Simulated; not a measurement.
# C₂H₆ClO− (built from SMILES CCl.C[O-]): search for a transition state, part 2 of 2

Gaussian basis; PBE0-D4.

### 6 Relaxing after a step of 0.30 Å one way along the mode

downa/in.yaml reads:

```yaml
crystal:
  periodic: [false, false, false]
  atoms:
    - {symbol: Cl, position_ang: [1.576378, 2.534665, -1.518876]}
    - {symbol: C, position_ang: [0.060763, 0.910844, -0.559187]}
    - {symbol: O, position_ang: [-1.083816, -0.281231, 0.143213]}
    - {symbol: C, position_ang: [-0.397012, -1.287066, 0.781810]}
    - {symbol: H, position_ang: [0.542365, 1.193092, 0.394243]}
    - {symbol: H, position_ang: [0.575910, 0.201024, -1.230372]}
    - {symbol: H, position_ang: [-0.728096, 1.561399, -0.972803]}
    - {symbol: H, position_ang: [0.280097, -1.852301, 0.108738]}
    - {symbol: H, position_ang: [-1.063802, -2.054997, 1.235376]}
    - {symbol: H, position_ang: [0.237017, -0.925429, 1.617658]}
basis:
  gaussian: {orbitals: def2-TZVPD}
total_charge: -1
hamiltonian: {xc: pbe0, dispersion: d4}
relax: {f_tol: 0.005, max_steps: 200}
```

Standard output:

```text
Functional definition: PBE0
  name "PBE0"
  cite "Adamo & Barone, J. Chem. Phys. 110, 6158 (1999) doi:10.1063/1.478522"
  cite "Perdew, Burke & Ernzerhof, Phys. Rev. Lett. 77, 3865 (1996) doi:10.1103/PhysRevLett.77.3865"
  parent pbe
  parameter a = 0.25
  parameter kappa = 0.804
  parameter beta = 0.06672455060314922
  exchange = (1 - a)*pbe_x(kappa = kappa, mu = beta*pi^2/3) + a*exact_x
  correlation = pbe_c(beta = beta)
1146 factors; their error is unknown
mean field evaluation 1: about -16733.1250 eV, gradient 2.6e1 eV
mean field evaluation 2: about -16733.3080 eV, gradient 2.5e1 eV
mean field evaluation 4: about -16734.8278 eV, gradient 8.7e-1 eV
mean field evaluation 8: about -16734.8307 eV, gradient 4.5e-2 eV
mean field evaluation 16: about -16734.8443 eV, gradient 7.9e-5 eV
mean field -16734.84428236 eV, -614.9941840917 hartree, gradient 1.5e-5 eV, S^2 0.000000; 0 other end points of the search recorded, 0 dependent functions left out
the calculation of the forces begins
reference -16734.84432495 eV, -614.9941856569 hartree; 22, 22 occupied and 192, 192 virtual orbitals, 1146 factors
relax step   1: F+E_penalty+E_count = -16734.98026197 eV  Δ(F+E_penalty+E_count) = +0.000e0 eV  max|allowed force component| = 2.061e0 eV/Å  Δτ_max = 0.0000 Å  (30 SCF iters, accepted)
these checks for a lower state are left out or cut short: starts, cluster_reference, orbital_swaps, neighbouring_geometries, increment
1146 factors; their error is unknown
mean field -16735.36609541 eV, -615.0133603678 hartree, gradient 2.0e-5 eV, S^2 0.000000; 0 other end points of the search recorded, 0 dependent functions left out
the calculation of the forces begins
reference -16735.36613726 eV, -615.0133619058 hartree; 22, 22 occupied and 192, 192 virtual orbitals, 1146 factors
relax step   2: F+E_penalty+E_count = -16735.49924661 eV  Δ(F+E_penalty+E_count) = -5.190e-1 eV  max|allowed force component| = 2.300e0 eV/Å  Δτ_max = 0.1511 Å  (36 SCF iters, accepted)
these checks for a lower state are left out or cut short: starts, cluster_reference, orbital_swaps, neighbouring_geometries, increment
1146 factors; their error is unknown
mean field evaluation 32: about -16736.0464 eV, gradient 5.1e-3 eV
mean field -16736.04639550 eV, -615.0383609349 hartree, gradient 1.4e-5 eV, S^2 0.000000; 0 other end points of the search recorded, 0 dependent functions left out
the calculation of the forces begins
reference -16736.04643674 eV, -615.0383624505 hartree; 22, 22 occupied and 192, 192 virtual orbitals, 1146 factors
relax step   3: F+E_penalty+E_count = -16736.17659673 eV  Δ(F+E_penalty+E_count) = -6.774e-1 eV  max|allowed force component| = 1.193e0 eV/Å  Δτ_max = 0.1981 Å  (34 SCF iters, accepted)
[... from here on, the SCF cycles and remarks between the steps are left out ...]
relax step   4: F+E_penalty+E_count = -16736.23264018 eV  Δ(F+E_penalty+E_count) = -5.604e-2 eV  max|allowed force component| = 8.004e-1 eV/Å  Δτ_max = 0.2000 Å  (29 SCF iters, accepted)
relax step   5: F+E_penalty+E_count = -16736.25677836 eV  Δ(F+E_penalty+E_count) = -2.414e-2 eV  max|allowed force component| = 1.681e-1 eV/Å  Δτ_max = 0.0522 Å  (30 SCF iters, accepted)
relax step   6: F+E_penalty+E_count = -16736.26037504 eV  Δ(F+E_penalty+E_count) = -3.597e-3 eV  max|allowed force component| = 9.819e-2 eV/Å  Δτ_max = 0.0735 Å  (31 SCF iters, accepted)
relax step   7: F+E_penalty+E_count = -16736.26220755 eV  Δ(F+E_penalty+E_count) = -1.833e-3 eV  max|allowed force component| = 1.302e-2 eV/Å  Δτ_max = 0.0568 Å  (31 SCF iters, accepted)
relax step   8: F+E_penalty+E_count = -16736.26302553 eV  Δ(F+E_penalty+E_count) = -8.180e-4 eV  max|allowed force component| = 3.069e-2 eV/Å  Δτ_max = 0.0865 Å  (30 SCF iters, accepted)
relax step   9: F+E_penalty+E_count = -16736.26349486 eV  Δ(F+E_penalty+E_count) = -4.693e-4 eV  max|allowed force component| = 2.000e-2 eV/Å  Δτ_max = 0.0812 Å  (30 SCF iters, accepted)
relax step  10: F+E_penalty+E_count = -16736.26404424 eV  Δ(F+E_penalty+E_count) = -5.494e-4 eV  max|allowed force component| = 4.245e-2 eV/Å  Δτ_max = 0.1393 Å  (30 SCF iters, accepted)
relax step  11: F+E_penalty+E_count = -16736.26435930 eV  Δ(F+E_penalty+E_count) = -3.151e-4 eV  max|allowed force component| = 3.849e-2 eV/Å  Δτ_max = 0.1176 Å  (30 SCF iters, accepted)
relax step  12: F+E_penalty+E_count = -16736.26455473 eV  Δ(F+E_penalty+E_count) = -1.954e-4 eV  max|allowed force component| = 4.269e-2 eV/Å  Δτ_max = 0.0898 Å  (30 SCF iters, accepted)
relax step  13: F+E_penalty+E_count = -16736.26470379 eV  Δ(F+E_penalty+E_count) = -1.491e-4 eV  max|allowed force component| = 4.046e-2 eV/Å  Δτ_max = 0.0819 Å  (30 SCF iters, accepted)
relax step  14: F+E_penalty+E_count = -16736.26518379 eV  Δ(F+E_penalty+E_count) = -4.800e-4 eV  max|allowed force component| = 8.176e-2 eV/Å  Δτ_max = 0.1960 Å  (30 SCF iters, accepted)
relax step  15: F+E_penalty+E_count = -16736.26566095 eV  Δ(F+E_penalty+E_count) = -4.772e-4 eV  max|allowed force component| = 1.029e-1 eV/Å  Δτ_max = 0.1039 Å  (31 SCF iters, accepted)
relax step  16: F+E_penalty+E_count = -16736.26693092 eV  Δ(F+E_penalty+E_count) = -1.270e-3 eV  max|allowed force component| = 1.564e-1 eV/Å  Δτ_max = 0.1920 Å  (30 SCF iters, accepted)
relax step  17: F+E_penalty+E_count = -16736.26978130 eV  Δ(F+E_penalty+E_count) = -2.850e-3 eV  max|allowed force component| = 1.837e-1 eV/Å  Δτ_max = 0.1929 Å  (30 SCF iters, accepted)
relax step  18: F+E_penalty+E_count = -16736.27382751 eV  Δ(F+E_penalty+E_count) = -4.046e-3 eV  max|allowed force component| = 2.186e-1 eV/Å  Δτ_max = 0.1949 Å  (31 SCF iters, accepted)
relax step  19: F+E_penalty+E_count = -16736.28018423 eV  Δ(F+E_penalty+E_count) = -6.357e-3 eV  max|allowed force component| = 2.296e-1 eV/Å  Δτ_max = 0.1950 Å  (29 SCF iters, accepted)
relax step  20: F+E_penalty+E_count = -16736.28869183 eV  Δ(F+E_penalty+E_count) = -8.508e-3 eV  max|allowed force component| = 2.001e-1 eV/Å  Δτ_max = 0.1950 Å  (30 SCF iters, accepted)
relax step  21: F+E_penalty+E_count = -16736.29873639 eV  Δ(F+E_penalty+E_count) = -1.004e-2 eV  max|allowed force component| = 1.024e-1 eV/Å  Δτ_max = 0.1953 Å  (30 SCF iters, accepted)
relax step  22: F+E_penalty+E_count = -16736.30618694 eV  Δ(F+E_penalty+E_count) = -7.451e-3 eV  max|allowed force component| = 4.055e-2 eV/Å  Δτ_max = 0.1963 Å  (29 SCF iters, accepted)
relax step  23: F+E_penalty+E_count = -16736.30836435 eV  Δ(F+E_penalty+E_count) = -2.177e-3 eV  max|allowed force component| = 2.111e-2 eV/Å  Δτ_max = 0.1950 Å  (30 SCF iters, accepted)
relax step  24: F+E_penalty+E_count = -16736.30854396 eV  Δ(F+E_penalty+E_count) = -1.796e-4 eV  max|allowed force component| = 2.536e-2 eV/Å  Δτ_max = 0.0367 Å  (32 SCF iters, accepted)
relax step  25: F+E_penalty+E_count = -16736.30858332 eV  Δ(F+E_penalty+E_count) = -3.936e-5 eV  max|allowed force component| = 9.780e-3 eV/Å  Δτ_max = 0.0118 Å  (32 SCF iters, accepted)
relax step  26: F+E_penalty+E_count = -16736.30859222 eV  Δ(F+E_penalty+E_count) = -8.903e-6 eV  max|allowed force component| = 1.339e-3 eV/Å  Δτ_max = 0.0057 Å  (32 SCF iters, accepted)
relax step  27: F+E_penalty+E_count = -16736.30860824 eV  Δ(F+E_penalty+E_count) = -1.601e-5 eV  max|allowed force component| = 5.648e-3 eV/Å  Δτ_max = 0.0079 Å  (32 SCF iters, accepted)
relax step  28: F+E_penalty+E_count = -16736.30864980 eV  Δ(F+E_penalty+E_count) = -4.156e-5 eV  max|allowed force component| = 1.046e-2 eV/Å  Δτ_max = 0.0101 Å  (31 SCF iters, accepted)
relax step  29: F+E_penalty+E_count = -16736.30876281 eV  Δ(F+E_penalty+E_count) = -1.130e-4 eV  max|allowed force component| = 1.648e-2 eV/Å  Δτ_max = 0.0168 Å  (32 SCF iters, accepted)
relax step  30: F+E_penalty+E_count = -16736.30906698 eV  Δ(F+E_penalty+E_count) = -3.042e-4 eV  max|allowed force component| = 2.702e-2 eV/Å  Δτ_max = 0.0272 Å  (31 SCF iters, accepted)
relax step  31: F+E_penalty+E_count = -16736.30986961 eV  Δ(F+E_penalty+E_count) = -8.026e-4 eV  max|allowed force component| = 4.221e-2 eV/Å  Δτ_max = 0.0437 Å  (30 SCF iters, accepted)
relax step  32: F+E_penalty+E_count = -16736.31189410 eV  Δ(F+E_penalty+E_count) = -2.024e-3 eV  max|allowed force component| = 6.233e-2 eV/Å  Δτ_max = 0.0684 Å  (29 SCF iters, accepted)
relax step  33: F+E_penalty+E_count = -16736.31642134 eV  Δ(F+E_penalty+E_count) = -4.527e-3 eV  max|allowed force component| = 8.286e-2 eV/Å  Δτ_max = 0.1018 Å  (30 SCF iters, accepted)
relax step  34: F+E_penalty+E_count = -16736.32466914 eV  Δ(F+E_penalty+E_count) = -8.248e-3 eV  max|allowed force component| = 1.433e-1 eV/Å  Δτ_max = 0.1375 Å  (30 SCF iters, accepted)
relax step  35: F+E_penalty+E_count = -16736.33572805 eV  Δ(F+E_penalty+E_count) = -1.106e-2 eV  max|allowed force component| = 2.928e-1 eV/Å  Δτ_max = 0.1950 Å  (30 SCF iters, accepted)
relax step  36: F+E_penalty+E_count = -16736.34663816 eV  Δ(F+E_penalty+E_count) = -1.091e-2 eV  max|allowed force component| = 2.937e-1 eV/Å  Δτ_max = 0.1949 Å  (30 SCF iters, accepted)
relax step  37: F+E_penalty+E_count = -16736.35702756 eV  Δ(F+E_penalty+E_count) = -1.039e-2 eV  max|allowed force component| = 1.310e-1 eV/Å  Δτ_max = 0.0871 Å  (30 SCF iters, accepted)
relax step  38: F+E_penalty+E_count = -16736.36277131 eV  Δ(F+E_penalty+E_count) = -5.744e-3 eV  max|allowed force component| = 1.003e-1 eV/Å  Δτ_max = 0.0988 Å  (31 SCF iters, accepted)
relax step  39: F+E_penalty+E_count = -16736.36449203 eV  Δ(F+E_penalty+E_count) = -1.721e-3 eV  max|allowed force component| = 3.252e-2 eV/Å  Δτ_max = 0.0945 Å  (30 SCF iters, accepted)
relax step  40: F+E_penalty+E_count = -16736.36473624 eV  Δ(F+E_penalty+E_count) = -2.442e-4 eV  max|allowed force component| = 9.080e-2 eV/Å  Δτ_max = 0.0347 Å  (31 SCF iters, accepted)
relax step  41: F+E_penalty+E_count = -16736.36556615 eV  Δ(F+E_penalty+E_count) = -8.299e-4 eV  max|allowed force component| = 3.906e-2 eV/Å  Δτ_max = 0.0186 Å  (31 SCF iters, accepted)
these checks for a lower state are left out or cut short: starts, cluster_reference, orbital_swaps, neighbouring_geometries, increment
1146 factors; their error is unknown
mean field -16736.23057754 eV, -615.0451295002 hartree, gradient 2.0e-5 eV, S^2 0.000000; 0 other end points of the search recorded, 0 dependent functions left out
the calculation of the forces begins
reference -16736.23061812 eV, -615.0451309913 hartree; 22, 22 occupied and 192, 192 virtual orbitals, 1146 factors
relax step  42: F+E_penalty+E_count = -16736.36563722 eV  Δ(F+E_penalty+E_count) = -7.107e-5 eV  max|allowed force component| = 1.720e-3 eV/Å  Δτ_max = 0.0039 Å  (32 SCF iters, accepted)
1146 factors; their error is unknown
mean field evaluation 320: about -16736.2207 eV, gradient 9.8e-2 eV
mean field -16736.23057754 eV, -615.0451295002 hartree, gradient 2.0e-5 eV, S^2 0.000000; 1 other end points of the search recorded, 0 dependent functions left out
the calculation of the forces begins
reference -16736.23061812 eV, -615.0451309913 hartree; 22, 22 occupied and 192, 192 virtual orbitals, 1146 factors
Total energy: -16736.36567779 eV, -615.0500943428 hartree
Atom 0 at     2.729794     1.485485     0.310977 Å, force     0.000274     0.000132     0.000023 eV/Å
Atom 1 at    -0.770612     0.744217    -0.584424 Å, force    -0.000952     0.001117    -0.001268 eV/Å
Atom 2 at    -1.030961    -0.238099     0.390871 Å, force    -0.000706    -0.000375     0.000392 eV/Å
Atom 3 at     0.087081    -1.075809     0.570038 Å, force     0.000149    -0.001720     0.000181 eV/Å
Atom 4 at     0.167245     1.276586    -0.376052 Å, force     0.000083     0.000196     0.000299 eV/Å
Atom 5 at    -0.694383     0.291683    -1.586966 Å, force    -0.000469     0.000732    -0.000047 eV/Å
Atom 6 at    -1.613913     1.439663    -0.579183 Å, force     0.000904    -0.000487    -0.000136 eV/Å
Atom 7 at     0.249343    -1.709421    -0.317605 Å, force    -0.000058    -0.000402     0.000826 eV/Å
Atom 8 at    -0.124357    -1.722292     1.425715 Å, force     0.000551     0.000652    -0.000639 eV/Å
Atom 9 at     1.000567    -0.492012     0.746428 Å, force     0.000223     0.000154     0.000370 eV/Å
Dipole moment:    -1.375664    -0.786612    -0.216450 e Å
```

Run time: 1.8 min. Hardware: 4 threads, shared host; peak memory 0.54 GiB.

Step by step: (not every step is listed)

```tsv
step	energy from step 1 (eV)	largest force component (eV/Å)
1	0.0000	2.0610
2	-0.5190	2.3000
3	-1.1963	1.1930
4	-1.2524	0.8004
5	-1.2765	0.1681
6	-1.2801	0.0982
7	-1.2819	0.0130
8	-1.2828	0.0307
9	-1.2832	0.0200
11	-1.2841	0.0385
13	-1.2844	0.0405
15	-1.2854	0.1029
17	-1.2895	0.1837
19	-1.2999	0.2296
21	-1.3185	0.1024
23	-1.3281	0.0211
25	-1.3283	0.0098
27	-1.3283	0.0056
29	-1.3285	0.0165
31	-1.3296	0.0422
33	-1.3362	0.0829
35	-1.3555	0.2928
37	-1.3768	0.1310
38	-1.3825	0.1003
39	-1.3842	0.0325
40	-1.3845	0.0908
41	-1.3853	0.0391
42	-1.3854	0.0017
```

Distances of close pairs at the start and the end, largest changes first:

```tsv
bond	before (Å)	after (Å)	change (Å)
C2–O3	1.796	1.409	-0.387
O3–C4	1.375	1.409	+0.033
C4–H9	1.114	1.093	-0.020
C4–H10	1.110	1.098	-0.011
C2–H7	1.103	1.093	-0.010
C4–H8	1.110	1.103	-0.007
C2–H5	1.105	1.098	-0.006
C2–H6	1.104	1.103	-0.002
```

### 7 Relaxing after a step of 0.30 Å the other way along the mode

downb/in.yaml reads:

```yaml
crystal:
  periodic: [false, false, false]
  atoms:
    - {symbol: Cl, position_ang: [1.460534, 2.406270, -1.442172]}
    - {symbol: C, position_ang: [0.431131, 1.316977, -0.799776]}
    - {symbol: O, position_ang: [-1.272391, -0.431132, 0.231345]}
    - {symbol: C, position_ang: [-0.472210, -1.315978, 0.797888]}
    - {symbol: H, position_ang: [0.505403, 1.178284, 0.321516]}
    - {symbol: H, position_ang: [0.536477, 0.258514, -1.187828]}
    - {symbol: H, position_ang: [-0.666795, 1.529699, -0.951731]}
    - {symbol: H, position_ang: [0.265684, -1.851015, 0.107053]}
    - {symbol: H, position_ang: [-1.009832, -2.169322, 1.306476]}
    - {symbol: H, position_ang: [0.221800, -0.922298, 1.617030]}
basis:
  gaussian: {orbitals: def2-TZVPD}
total_charge: -1
hamiltonian: {xc: pbe0, dispersion: d4}
relax: {f_tol: 0.005, max_steps: 200}
```

Standard output, shortened:

```text
[... 5 set-up lines as earlier in the session ...]
[...]
1146 factors; their error is unknown
[...]
mean field -16733.79252536 eV, -614.9555327349 hartree, gradient 2.3e-5 eV, S^2 0.000000; 0 other end points of the search recorded, 0 dependent functions left out
[...]
reference -16733.79257210 eV, -614.9555344527 hartree; 22, 22 occupied and 192, 192 virtual orbitals, 1146 factors
relax step   1: F+E_penalty+E_count = -16733.92857425 eV  Δ(F+E_penalty+E_count) = +0.000e0 eV  max|allowed force component| = 4.403e0 eV/Å  Δτ_max = 0.0000 Å  (31 SCF iters, accepted)
[...]
Atom 0 at     1.515044     2.494626    -1.496217 Å, force    -0.000352    -0.001880     0.001148 eV/Å
Atom 1 at     0.346213     1.247427    -0.758826 Å, force    -0.000210     0.000827    -0.000618 eV/Å
Atom 2 at    -1.262273    -0.446511     0.240384 Å, force     0.000458     0.000600    -0.000385 eV/Å
Atom 3 at    -0.475281    -1.355992     0.822212 Å, force    -0.004200    -0.001248     0.000590 eV/Å
Atom 4 at     0.535897     1.230356     0.305306 Å, force    -0.000180     0.000010     0.000143 eV/Å
Atom 5 at     0.566722     0.296869    -1.224045 Å, force    -0.000262    -0.000040    -0.000096 eV/Å
Atom 6 at    -0.656047     1.582165    -0.983421 Å, force     0.000121     0.000499    -0.000251 eV/Å
Atom 7 at     0.245465    -1.886590     0.128445 Å, force     0.001566    -0.000324    -0.001068 eV/Å
Atom 8 at    -1.017852    -2.203860     1.327813 Å, force     0.001616     0.000671    -0.000356 eV/Å
Atom 9 at     0.201914    -0.958490     1.638150 Å, force     0.001442     0.000884     0.000892 eV/Å
Dipole moment:     0.741557     0.718121    -0.422037 e Å
```

It took 27 s on 4 threads, shared host; peak memory 0.52 GiB.

Along the way:

```tsv
step	energy from step 1 (eV)	largest force component (eV/Å)
1	0.0000	4.4030
2	-0.3026	2.5780
3	-0.4875	0.7309
4	-0.4908	0.6289
5	-0.5472	0.1486
6	-0.5490	0.0264
7	-0.5492	0.0446
8	-0.5493	0.0119
9	-0.5493	0.0042
```

Close pairs (by a distance rule), those that changed most:

```tsv
bond	before (Å)	after (Å)	change (Å)
Cl1–C2	1.631	1.862	+0.231
C2–H6	1.132	1.081	-0.051
C2–H5	1.132	1.081	-0.051
C2–H7	1.129	1.080	-0.048
O3–C4	1.321	1.336	+0.015
C4–H8	1.144	1.132	-0.011
C4–H10	1.144	1.132	-0.011
C4–H9	1.130	1.126	-0.003
```

### 8 The three structures

```tsv
pair	start side (Å)	saddle (Å)	end side (Å)
C2–O3	2.541	2.223	1.409
Cl1–C2	1.862	2.025	3.688
```

### 9 What came out

This closing draws on all 2 parts.

| quantity | value |
| --- | --- |
| imaginary mode | 334i cm⁻¹ |
| barrier from the start side | 0.8 kcal/mol |
| barrier from the end side | 44.3 kcal/mol |
| energy of the step | -43.5 kcal/mol |
| pairs that change | C2–O3 formed, Cl1–C2 broken |
| zero-point energy at the saddle | 2.035 eV |

What this shows: One imaginary mode, 334i cm⁻¹, makes this a first-order saddle. The two relaxations end on the structures that were planned. At PBE0-D4/def2-TZVPD the electronic barrier is 0.8 kcal/mol, about 1 kT at 298 K, and the step runs 43.5 kcal/mol downhill. A step off the saddle overshot and began above it in energy, so the link to its end is likely but not proven. The ends are the nearest minima, not always the lowest complexes.
